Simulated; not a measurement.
**CdH2: a spread of methods and bases**

Aim: run CdH2 under a spread of inputs, and see what each costs and gives.

Computed with an electronic-structure code, Gaussian basis. Level: the settings change from run to run.

2 further runs of the same task are left out: 1 that didn't finish, 1 set aside as unsound or not needed.

## Step 1: The geometry

An earlier PBE-D4 in a triple-zeta def2 set relaxation fixed the geometry. Cd takes a core potential in def2 sets; no spin-orbit term is included.

3 atoms, charge 0, spin multiplicity 1.

Atoms are counted from 1 here; the program's logs count them from 0.

Bond lengths: Cd1–H2 1.682 Å, Cd1–H3 1.682 Å. Angles: H2–Cd1–H3 180.0°.

## Step 2: CAM-B3LYP/def2-SVP

Options: finite nuclei, D3(BJ) dispersion.

Contents of in.yaml:

```yaml
crystal:
  periodic: [false, false, false]
  atoms:
    - {symbol: Cd, position_ang: [0.000053, 0.000031, 0.000003]}
    - {symbol: H, position_ang: [-0.017602, -0.021787, 1.681871]}
    - {symbol: H, position_ang: [0.017549, 0.021756, -1.681874]}
basis:
  gaussian: {orbitals: def2-SVP, nuclear_model: gaussian}
hamiltonian: {xc: {name: CAM-B3LYP}, dispersion: d3bj}
scf: {omitted_lower_state_checks: [starts]}
```

Started as:

```console
> dft run in.yaml --threads 4 --pin off --events-out ev --progress --plain --max-ram 3916MiB
```

The log of the run:

```text
Functional definition: CAM-B3LYP
  name "CAM-B3LYP"
  cite "Yanai, Tew & Handy, Chem. Phys. Lett. 393, 51 (2004) doi:10.1016/j.cplett.2004.06.011"
  cite "Iikura, Tsuneda, Yanai & Hirao, J. Chem. Phys. 115, 3540 (2001) doi:10.1063/1.1383587"
  cite "Becke, Phys. Rev. A 38, 3098 (1988) doi:10.1103/PhysRevA.38.3098"
  cite "Lee, Yang & Parr, Phys. Rev. B 37, 785 (1988) doi:10.1103/PhysRevB.37.785"
  cite "Vosko, Wilk & Nusair, Can. J. Phys. 58, 1200 (1980) doi:10.1139/p80-159"
  parameter alpha = 0.19
  parameter beta = 0.46
  parameter omega = 0.33/bohr
  parameter ac = 0.81
  # Exact exchange under (alpha + beta erf(omega r))/r, Becke's under what is left of 1/r.
  exchange = (1 - alpha - beta)*b88_x + beta*b88_x_sr(omega) + alpha*exact_x + beta*exact_x_lr(omega)
  correlation = (1 - ac)*vwn5_c + ac*lyp_c
these checks for a lower state are left out or cut short: starts
430 factors; integrals over basis functions are off by at most 7.1e-4 eV
120 factors; integrals over basis functions are off by at most 1.9e-5 eV
mean field evaluation 1: about -4594.3777 eV, gradient 1.3e1 eV
mean field evaluation 2: about -4594.6248 eV, gradient 9.2e0 eV
mean field evaluation 4: about -4594.7883 eV, gradient 9.0e-1 eV
mean field evaluation 8: about -4594.7952 eV, gradient 6.3e-3 eV
mean field -4594.79516857 eV, -168.8556079811 hartree, gradient 5.8e-5 eV, S^2 0.000000; 0 other end points of the search recorded, 0 dependent functions left out
reference -4594.79527044 eV, -168.8556117246 hartree; 11, 11 occupied and 30, 30 virtual orbitals, 430 factors
Total energy: -4594.81325620 eV, -168.8562726891 hartree
Checks for a lower state left out: starts
```

It took 1.8 s on 4 threads of Intel Xeon at 2.50GHz, shared host.

## Step 3: B97/def2-SVPD


Contents of in.yaml:

```yaml
crystal:
  periodic: [false, false, false]
  atoms:
    - {symbol: Cd, position_ang: [0.113575, 0.035404, 0.329951]}
    - {symbol: H, position_ang: [-0.330227, -0.228479, 1.934887]}
    - {symbol: H, position_ang: [0.066895, 0.059192, -1.752418]}
basis:
  gaussian: {orbitals: def2-SVPD}
hamiltonian: {xc: {name: B97}}
output: {forces: true}
```

The command is unchanged.

The log of the run, shortened:

```text
Functional definition: B97
  name "B97"
  cite "Becke, J. Chem. Phys. 107, 8554 (1997) doi:10.1063/1.475007"
[...]
      + integral(e_c_pw_opposite_spin*poly(b97_u_opposite, cos0, cos1, cos2))
492 factors; integrals over basis functions are off by at most 6.7e-4 eV
[...]
mean field -4595.49305409 eV, -168.8812548008 hartree, gradient 1.7e-5 eV, S^2 0.000000; 0 other end points of the search recorded, 0 dependent functions left out
[...]
reference -4595.49307792 eV, -168.8812556763 hartree; 11, 11 occupied and 39, 39 virtual orbitals, 492 factors
Total energy: -4595.49307792 eV, -168.8812556763 hartree
Atom 0 at     0.113575     0.035404     0.329951 Å, force    -0.500241    -0.203438    -2.296584 eV/Å
Atom 1 at    -0.330227    -0.228479     1.934887 Å, force     0.240424     0.120283     0.120774 eV/Å
Atom 2 at     0.066895     0.059192    -1.752418 Å, force     0.259816     0.083155     2.175811 eV/Å
Dipole moment:     0.120269     0.056797     0.207725 e Å
```

Run time: 3.1 s. Hardware: 4 threads of Intel Xeon at 2.50GHz, shared host.

Largest force 2.359 eV/Å, dipole 1.18 D.

## Step 4: PBE/def2-mTZVP

Options: a point charge of -1.00 e beside it.

Contents of in.yaml:

```yaml
crystal:
  periodic: [false, false, false]
  atoms:
    - {symbol: Cd, position_ang: [0.000053, 0.000031, 0.000003]}
    - {symbol: H, position_ang: [-0.017602, -0.021787, 1.681871]}
    - {symbol: H, position_ang: [0.017549, 0.021756, -1.681874]}
basis:
  gaussian: {orbitals: def2-mTZVP, point_charges: [{charge: -1.00, position_ang: [4.028, -0.047, -0.790]}]}
hamiltonian: {xc: {name: PBE}}
scf: {omitted_lower_state_checks: [starts]}
output: {forces: true}
```

Same command.

The log of the run, shortened:

```text
Functional definition: PBE
  name "PBE"
  cite "Perdew, Burke & Ernzerhof, Phys. Rev. Lett. 77, 3865 (1996) doi:10.1103/PhysRevLett.77.3865"
  parent pbe
[...]
457 factors; their error is unknown
[...]
mean field -4596.90346433 eV, -168.9330864211 hartree, gradient 5.4e-6 eV, S^2 0.000000; 0 other end points of the search recorded, 0 dependent functions left out
[...]
reference -4596.90350254 eV, -168.9330878252 hartree; 11, 11 occupied and 28, 28 virtual orbitals, 457 factors
Total energy: -4596.90350254 eV, -168.9330878252 hartree
Atom 0 at     0.000053     0.000031     0.000003 Å, force     0.535748    -0.005360    -0.183612 eV/Å
Atom 1 at    -0.017602    -0.021787     1.681871 Å, force    -0.141998    -0.001500     0.273941 eV/Å
Atom 2 at     0.017549     0.021756    -1.681874 Å, force    -0.220810     0.005293    -0.159048 eV/Å
Dipole moment:     0.207872    -0.002229    -0.054091 e Å
Checks for a lower state left out: starts
```

It took 1.1 s on 4 threads of Intel Xeon at 2.50GHz, shared host.

Largest force 0.566 eV/Å, dipole 1.03 D.

## Step 5: The runs in one table

| level | charge | multiplicity | geometry | functions | energy (eV) | time |
| --- | --- | --- | --- | --- | --- | --- |
| CAM-B3LYP/def2-SVP | 0 | 1 | relaxed | 41 | -4594.813 | 1.8 s |
| B97/def2-SVPD | 0 | 1 | shaken | 50 | -4595.493 | 3.1 s |
| PBE/def2-mTZVP | 0 | 1 | relaxed, point charge | 39 | -4596.904 | 1.1 s |

## Step 6: Results

| quantity | value |
| --- | --- |
| runs | 3 |
| quickest | PBE/def2-mTZVP, 1.1 s |
| slowest | B97/def2-SVPD, 3.1 s |

**Reading.** The runs differ in state or geometry as well as level, so their energies can't be set against each other. B97/def2-SVPD took 3 times as long as PBE/def2-mTZVP. The jobs differ in tasks and options as well as level.
